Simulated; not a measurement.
## Pb: computed property card

Pb (fcc (Cu type), space group No. 225), a = 4.8815 Å, b = 4.8815 Å, c = 4.8815 Å, α = 90.00°, β = 90.00°, γ = 90.00°; the cell used has 1 atom.

Space group Fm-3m (No. 225), fcc (Cu type); conventional cell a = 4.8815 Å, b = 4.8815 Å, c = 4.8815 Å, α = 90.00°, β = 90.00°, γ = 90.00°.

Method: LDA in a plane-wave PAW code. Geometry: relaxed at this level of theory. Other levels are named where they apply.

### Cell and energy

```
Property               Value
---------------  -----------
Volume per atom     29.08 Å³
Density          11.83 g/cm³
```

### Electronic structure

```
Item                                                                         Value
------------------------------------  --------------------------------------------
Electronic character                                             metallic (no gap)
Density of states at the Fermi level  0.49 states/eV per atom (mean over ±0.08 eV)
```

### Mechanics

```
Quantity                                                                      Result
--------------------------------------------  --------------------------------------
Bulk modulus (Birch–Murnaghan fit)                                          52.6 GPa
Pressure derivative B′                                                           5.1
Elastic constants (relaxed ions, GPa)             C11 = 59.4, C12 = 48.2, C44 = 19.5
Mechanical stability                          stable (all eigenvalues of C positive)
Hill bulk and shear moduli                                         51.9 and 11.9 GPa
Young's modulus                                                             33.1 GPa
Poisson's ratio                                                                 0.39
Debye temperature from the elastic constants                                   110 K
```

Measured values beside these (the calculation is for a static lattice, so differences also hold thermal and zero-point effects unless the basis says static lattice):

| quantity | measured | LDA | basis and source |
|---|---|---|---|
| a (Å) | 4.902 | 4.882 | static lattice; 0 K; as given in Gábor I. Csonka, John P. Perdew, Adrienn Ruzsinszky et al., Physical Review B (2009), arXiv:0903.4037 |
| B₀ (GPa) | 47.0 | 52.6 | static lattice; 0 K; corrected for temperature and zero-point phonon effects; as given in H. Levämäki, M. P. J. Punkkinen, K. Kokko et al., Physical Review B (2014), arXiv:1402.3671 |
| C11 (GPa) | 50.0 | 59.4 | temperature not stated; as given in Tobias Brink, Lena Langenohl, Hanna Bishara et al., Physical review. B. (2023), arXiv:2211.14170 |
| C12 (GPa) | 42.0 | 48.2 | temperature not stated; as given in Tobias Brink, Lena Langenohl, Hanna Bishara et al., Physical review. B. (2023), arXiv:2211.14170 |
| C44 (GPa) | 15.0 | 19.5 | temperature not stated; as given in Tobias Brink, Lena Langenohl, Hanna Bishara et al., Physical review. B. (2023), arXiv:2211.14170 |

The LDA relaxation kept the symmetry of its start. As this level gives no gap, shear constants depend on the k-mesh and smearing (Fermi–Dirac, 0.1 eV here). Spin–orbit coupling is left out wherever it is not named.

Potentials: the later of the program's two PAW sets.
